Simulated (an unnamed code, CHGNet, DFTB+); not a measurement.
# Equilibrium lattice constant a of bcc Ta: levels of theory against measurement

Reference value: 3.299 Å (measured, static lattice: zero-point anharmonic expansion removed; as tabulated in Mejia-Rodriguez and Trickey (2018), arXiv:1807.09216).

**Question.** What do GFN1-xTB as cut by DFTB+, CHGNet-r²SCAN, LDA, PBE, PBEsol-D3(BJ), r²SCAN0, Hartree–Fock give, and how far is each from the reference?

**Answer.** 
| level (code) | value (Å) | error (%) |
|---|---|---|
| GFN1-xTB as cut by DFTB+ | 3.364 | +1.97 |
| CHGNet-r²SCAN | 3.321 | +0.67 |
| LDA (unnamed code) | 3.253 | -1.39 |
| PBE (unnamed code) | 3.319 | +0.61 |
| PBEsol-D3(BJ) (unnamed code) | 3.246 | -1.61 |
| r²SCAN0 (unnamed code) | 3.306 | +0.21 |
| Hartree–Fock (unnamed code) | 3.395 | +2.91 |

Of the ranked levels r²SCAN0 (+0.21 %) comes nearest. Among them Hartree–Fock (+2.91 %) misses by most. Within 1 %: CHGNet-r²SCAN, PBE, r²SCAN0.

Density-functional levels without +SOC have no spin–orbit coupling. GFN1-xTB as cut by DFTB+: the method was fitted mainly to molecules. GFN1-xTB as cut by DFTB+: codes differ in how they cut the long-range tail of xTB's charge interaction in a crystal, so the value belongs to this code. Cutoffs and k meshes differ between the levels. The r²SCAN0 value comes from a noisy fit of energies (18.07 Å³/atom); a fit of the pressures from the same runs gives a smaller volume (18.00 Å³/atom), so the size of its small error is uncertain. The unnamed code's density-functional and Hartree–Fock values are scalar-relativistic unless marked +SOC, with PAW data made under PBE.

Machine-learned potentials (CHGNet-r²SCAN) are trained on DFT data: a solid inside that data is no test of them.

Differences are worked out from the printed values.

The unnamed code is a first-principles code.
